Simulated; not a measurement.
# CHOSi (doublet): correlated methods under varied settings at a displaced geometry (v2), part 3 of 3

Gaussian basis; the settings change from run to run. The steps go on from the part before.

## 4. CCSD on ROHF/cc-pVDZ

File in.yaml:

```yaml
crystal:
  periodic: [false, false, false]
  atoms:
    - {symbol: C, position_ang: [0.105909, -0.248476, 1.697353]}
    - {symbol: Si, position_ang: [-0.058965, 0.165477, 0.023365]}
    - {symbol: O, position_ang: [0.017655, -0.130798, -1.473150]}
    - {symbol: H, position_ang: [0.100764, 0.426177, 2.507002]}
basis:
  gaussian: {orbitals: cc-pVDZ}
magnetization: {spin_polarized: false, initial_magnetization: 1}
correlation: {method: ccsd, electrons: valence}
```

Started as:

```console
dft run in.yaml --threads 1 --pin off --events-out ev --progress --plain --max-ram 2393MiB
```

Standard output, shortened:

```text
Functional definition: HF
  name "HF"
  cite "Fock, Z. Phys. 61, 126 (1930) doi:10.1007/BF01340294"
  parent pbe
[...]
490 factors; integrals over basis functions are off by at most 6.1e-4 eV
[...]
mean field -10941.57716777 eV, -402.0955444482 hartree, gradient 2.3e-6 eV, S^2 0.750000; 6 other end points of the search recorded, 0 dependent functions left out
[...]
determinant -10941.57716777 eV, -402.0955444482 hartree, with singles and doubles -10952.77395650 eV, -402.5070188445 hartree
[...]
reference -10941.57716777 eV, -402.0955444482 hartree; 8, 7 occupied and 36, 37 virtual orbitals, 490 factors
second order -10.69813743 eV of doubles, -0.05287180 eV of singles
cycle   1  -11.20420709 eV  change    6.5e-6 eV  update   5.1e-6
WARN: the results are in doubt because among natural orbitals full CI differs from the method by -0.146 eV
Total energy: -10952.78137486 eV, -402.5072914642 hartree
In doubt: among natural orbitals full CI differs from the method by -0.146 eV
```

It took 9.5 s on 1 thread of Intel Xeon Platinum 8375C at 2.90GHz, shared host.

From the report: correlation -11.2042 eV; T1 0.034; largest double amplitude 0.12. Mind the lines of doubt at the end of the log.

## 5. CCSDT(Q)/STO-3G

Changes to in.yaml since step 4:

```diff
@@ -8,4 +8,5 @@
 basis:
-  gaussian: {orbitals: cc-pVDZ}
-magnetization: {spin_polarized: false, initial_magnetization: 1}
-correlation: {method: ccsd, electrons: valence}
+  gaussian: {orbitals: STO-3G}
+magnetization: {spin_polarized: true, initial_magnetization: 1}
+hamiltonian: {xc: {name: PBE0}}
+correlation: {method: ccsdt_q, electrons: valence}
```

The command is unchanged.

Standard output, shortened:

```text
Functional definition: PBE0
  name "PBE0"
  cite "Adamo & Barone, J. Chem. Phys. 110, 6158 (1999) doi:10.1063/1.478522"
  cite "Perdew, Burke & Ernzerhof, Phys. Rev. Lett. 77, 3865 (1996) doi:10.1103/PhysRevLett.77.3865"
  parent pbe
[...]
342 factors; integrals over basis functions are off by at most 3.0e-8 eV
[...]
mean field -10832.82339010 eV, -398.0989168347 hartree, gradient 5.7e-6 eV, S^2 0.874314; 2 other end points of the search recorded, 0 dependent functions left out
[...]
reference -10807.62790800 eV, -397.1729999458 hartree; 8, 7 occupied and 5, 6 virtual orbitals, 342 factors
second order -5.71916805 eV of doubles, -0.47705228 eV of singles
cycle   1  -4.70512630 eV  change     1.1e0 eV  update   2.5e-1
[...]
cycle  37  -6.27540071 eV  change   -4.4e-7 eV  update   4.9e-7
perturbative correction -0.05247074 eV, -0.0019282642 hartree
WARN: these amplitudes may be one of several solutions (largest doubles amplitude 0.22, level shift 1.09 eV)
Total energy: -10813.95577946 eV, -397.4055449326 hartree
```

It took 2.9 s on 1 thread of Intel Xeon Platinum 8375C at 2.90GHz, shared host.

From the report: ⟨S²⟩ of the determinant 0.874 (pure doublet: 0.75); correlation -6.3279 eV; T1 0.019; largest double amplitude 0.22. The orbitals are Kohn-Sham ones, so correlation energy and T1 don't compare with those on Hartree-Fock orbitals. The report flags that the cluster equations may have other roots.

## 6. MP2 on ROHF/def2-SVP

Changes to in.yaml since step 5:

```diff
@@ -8,5 +8,7 @@
 basis:
-  gaussian: {orbitals: STO-3G}
-magnetization: {spin_polarized: true, initial_magnetization: 1}
-hamiltonian: {xc: {name: PBE0}}
-correlation: {method: ccsdt_q, electrons: valence}
+  gaussian: {orbitals: def2-SVP}
+magnetization: {spin_polarized: false, initial_magnetization: 1}
+correlation: {method: mp2, electrons: valence}
+accuracy: high
+scf: {lower_state_search: full}
+output: {forces: true}
```

Launched as before.

Standard output, shortened:

```text
Functional definition: HF
  name "HF"
  cite "Fock, Z. Phys. 61, 126 (1930) doi:10.1007/BF01340294"
  parent pbe
[...]
970 factors; integrals over basis functions are off by at most 9.9e-9 eV
[...]
mean field -10936.42952765 eV, -401.9063721630 hartree, gradient 2.6e-8 eV, S^2 0.750000; 10 other end points of the search recorded, 0 dependent functions left out
[...]
unrestricted determinant -10936.91473463 eV, -401.9242031907 hartree, S^2 1.3756
[...]
Total energy: -10947.11128723 eV, -402.2989195872 hartree
Atom 0 at     0.105909    -0.248476     1.697353 Å, force     0.026290    -1.083284    -1.165617 eV/Å
Atom 1 at    -0.058965     0.165477     0.023365 Å, force     0.120336     0.069368     0.579863 eV/Å
Atom 2 at     0.017655    -0.130798    -1.473150 Å, force    -0.071479    -0.088530    -0.757558 eV/Å
Atom 3 at     0.100764     0.426177     2.507002 Å, force    -0.075146     1.102446     1.343313 eV/Å
Dipole moment:    -0.079876     0.357746     0.417382 e Å
```

Wall time 4.6 s (1 thread of Intel Xeon Platinum 8375C at 2.90GHz, shared host).

## 7. CASCI(7,4)/STO-3G

Changes to in.yaml since step 6:

```diff
@@ -8,7 +8,4 @@
 basis:
-  gaussian: {orbitals: def2-SVP}
+  gaussian: {orbitals: STO-3G, fitting: {mean_field: def2-universal-jkfit}}
 magnetization: {spin_polarized: false, initial_magnetization: 1}
-correlation: {method: mp2, electrons: valence}
-accuracy: high
-scf: {lower_state_search: full}
-output: {forces: true}
+correlation: {active_space: {window: {electrons: 7, orbitals: 4}, fixed_orbitals: true}}
```

Launched as before.

Standard output, shortened:

```text
Functional definition: HF
  name "HF"
  cite "Fock, Z. Phys. 61, 126 (1930) doi:10.1007/BF01340294"
  parent pbe
[...]
298 factors; integrals over basis functions are off by at most 7.5e-3 eV
[...]
mean field -10807.73588302 eV, -397.1769679544 hartree, gradient 9.7e-6 eV, S^2 0.750000; 8 other end points of the search recorded, 0 dependent functions left out
reference -10807.73588302 eV, -397.1769679544 hartree; 15, 14 occupied and 5, 6 virtual orbitals, 298 factors
state -10807.73588302 eV, -397.1769679544 hartree
Total energy: -10807.73588302 eV, -397.1769679544 hartree
```

It took 0.69 s on 1 thread of Intel Xeon Platinum 8375C at 2.90GHz, shared host.

From the report: 4 determinants; active occupations 2.00, 2.00, 2.00, 1.00. With so small a space the active step adds no correlation: the energy is the mean field's.

## 8. MRCISD+Q(5,6)/STO-3G

Changes to in.yaml since step 7:

```diff
@@ -8,4 +8,4 @@
 basis:
-  gaussian: {orbitals: STO-3G, fitting: {mean_field: def2-universal-jkfit}}
+  gaussian: {orbitals: STO-3G}
 magnetization: {spin_polarized: false, initial_magnetization: 1}
-correlation: {active_space: {window: {electrons: 7, orbitals: 4}, fixed_orbitals: true}}
+correlation: {method: fic_mrcisd_q, electrons: outside_noble_gas, active_space: {window: {electrons: 5, orbitals: 6}}}
```

Launched as before.

Standard output, shortened:

```text
Functional definition: HF
  name "HF"
  cite "Fock, Z. Phys. 61, 126 (1930) doi:10.1007/BF01340294"
  parent pbe
[...]
245 factors; integrals over basis functions are off by at most 2.7e-5 eV
[...]
mean field -10807.72404642 eV, -397.1765329674 hartree, gradient 2.5e-6 eV, S^2 0.750000; 8 other end points of the search recorded, 0 dependent functions left out
[...]
contracted CI cycle   8: correlation -2.75771455 eV, -0.1013441404 hartree, residual 1.46e-2 eV
contracted CI cycle   9: correlation -2.75772005 eV, -0.1013443427 hartree, residual 6.25e-3 eV
contracted CI cycle  10: correlation -2.75772104 eV, -0.1013443789 hartree, residual 2.76e-3 eV
contracted CI cycle  11: correlation -2.75772128 eV, -0.1013443876 hartree, residual 1.41e-3 eV
state -10810.73184005 eV, -397.2870673445 hartree; corrected -10813.73289474 eV, -397.3973540703 hartree
Total energy: -10813.73289474 eV, -397.3973540703 hartree
```

Run time: 1.8 s. Hardware: 1 thread of Intel Xeon Platinum 8375C at 2.90GHz, shared host.

From the report: 300 determinants; active occupations 1.83, 1.78, 1.00, 0.22, 0.17, 0.00.

## 9. CCSD(T) on UHF/cc-pVDZ

File in.yaml:

```yaml
crystal:
  periodic: [false, false, false]
  atoms:
    - {symbol: C, position_ang: [0.105909, -0.248476, 1.697353]}
    - {symbol: Si, position_ang: [-0.058965, 0.165477, 0.023365]}
    - {symbol: O, position_ang: [0.017655, -0.130798, -1.473150]}
    - {symbol: H, position_ang: [0.100764, 0.426177, 2.507002]}
basis:
  gaussian: {orbitals: cc-pVDZ}
magnetization: {spin_polarized: true, initial_magnetization: 1}
correlation: {method: ccsd_t, electrons: valence, diis_vectors: 2}
```

The command is unchanged.

Standard output, shortened:

```text
Functional definition: HF
  name "HF"
  cite "Fock, Z. Phys. 61, 126 (1930) doi:10.1007/BF01340294"
  parent pbe
[...]
490 factors; integrals over basis functions are off by at most 6.1e-4 eV
[...]
mean field -10941.99669263 eV, -402.1109617023 hartree, gradient 2.0e-6 eV, S^2 1.330479; 17 other end points of the search recorded, 0 dependent functions left out
[...]
7 core orbitals not correlated: weight in the atoms' cores, before any rotation towards them, 1.000 or more for the frozen orbitals, at most 0.000 for the correlated occupied ones
reference -10941.67790053 eV, -402.0992463086 hartree; 8, 7 occupied and 36, 37 virtual orbitals, 490 factors
second order -10.20503183 eV of doubles, -0.00000000 eV of singles
cycle   1  -11.06849147 eV  change    2.5e-6 eV  update   8.1e-6
perturbative correction -0.51804403 eV, -0.0190377670 hartree
Total energy: -10953.26443603 eV, -402.5250436348 hartree
```

Run time: 20 s. Hardware: 1 thread of Intel Xeon Platinum 8375C at 2.90GHz, shared host.

From the report: ⟨S²⟩ of the determinant 1.070 (pure doublet: 0.75); correlation -11.5865 eV; T1 0.068; largest double amplitude 0.13.

## 10. HF (ROHF)/cc-pVDZ

Changes to in.yaml since step 9:

```diff
@@ -9,3 +9,4 @@
   gaussian: {orbitals: cc-pVDZ}
-magnetization: {spin_polarized: true, initial_magnetization: 1}
-correlation: {method: ccsd_t, electrons: valence, diis_vectors: 2}
+magnetization: {spin_polarized: false, initial_magnetization: 1}
+hamiltonian: {xc: hf}
+output: {orbitals: {seedname: orbitals}}
```

The command is unchanged.

Standard output, shortened:

```text
Functional definition: HF
  name "HF"
  cite "Fock, Z. Phys. 61, 126 (1930) doi:10.1007/BF01340294"
  parent pbe
[...]
490 factors; integrals over basis functions are off by at most 6.1e-4 eV
[...]
mean field -10941.57716777 eV, -402.0955444482 hartree, gradient 2.8e-5 eV, S^2 0.750000; 2 other end points of the search recorded, 0 dependent functions left out
reference -10941.57716777 eV, -402.0955444482 hartree; 15, 14 occupied and 36, 37 virtual orbitals, 490 factors
Total energy: -10941.57716777 eV, -402.0955444482 hartree
```

It took 1.1 s on 1 thread of Intel Xeon Platinum 8375C at 2.90GHz, shared host.

## 11. All runs side by side

 † marks a result that the program doubts.

| level | correlated | functions | energy (eV) | time |
| --- | --- | --- | --- | --- |
| BCCD(T) on UHF/cc-pVDZ | valence | 51 | -10953.3034 | 44 s |
| MRCISD+Q(relaxed)(15,9)/STO-3G (mean of several states) | outside noble gas | 20 | -10812.2745 | 46 s |
| CCSD on ROHF/cc-pVDZ † | valence | 51 | -10952.7814 | 9.5 s |
| CCSDT(Q)/STO-3G (on PBE0 orbitals) † | valence | 20 | -10813.9558 | 2.9 s |
| MP2 on ROHF/def2-SVP | valence | 51 | -10947.1113 | 4.6 s |
| CASCI(7,4)/STO-3G |  | 20 | -10807.7359 | 0.69 s |
| MRCISD+Q(5,6)/STO-3G | outside noble gas | 20 | -10813.7329 | 1.8 s |
| CCSD(T) on UHF/cc-pVDZ | valence | 51 | -10953.2644 | 20 s |
| HF (ROHF)/cc-pVDZ |  | 51 | -10941.5772 | 1.1 s |

## 12. Summary of results

The summary covers parts 1 to 3.

| quantity | value |
| --- | --- |
| runs | 9 |
| quickest | CASCI(7,4)/STO-3G, 0.69 s |
| slowest | MRCISD+Q(relaxed)(15,9)/STO-3G (mean of several states), 46 s |

Total energies in different bases, with other cores or another treatment of relativity can't be set against each other. MRCISD+Q(relaxed)(15,9)/STO-3G (mean of several states) took 66 times as long as CASCI(7,4)/STO-3G; the jobs differ in more than the method.
